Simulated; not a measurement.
With HSE06 (plane waves, PAW), BeO in the wurtzite structure (P6_3mc) relaxes to a = 2.686 Å, c = 4.359 Å. Be has 4 nearest neighbours from 1.64 Å (tetrahedral); O has 4 nearest neighbours from 1.64 Å (tetrahedral).

The Kohn–Sham gap is 9.64 eV (direct). The valence maximum lies at Γ and the conduction minimum at Γ.

The bulk modulus is 228 GPa. Bader charges are Be +1.75, O -1.75 e.

Measured, for comparison: gap (eV) 11.29 [Γ/Γ; static lattice; as given in Anna Miglio, Véronique Brousseau-Couture, Emile Godbout et al., npj Computational Materials (2020), arXiv:2011.12765] against 9.64. The calculation is for a static lattice.

The cell was relaxed with HSE06 under the symmetry of its start. The hybrid was solved on a coarse mesh, the path and, where they were found, the r²SCAN edge points; its band edges are the extreme levels among these.

Potentials: the earlier of the program's two PAW sets. The files were generated under PBE; for other functionals the program regenerates the frozen cores, and for LDA and PBEsol the local potential too.
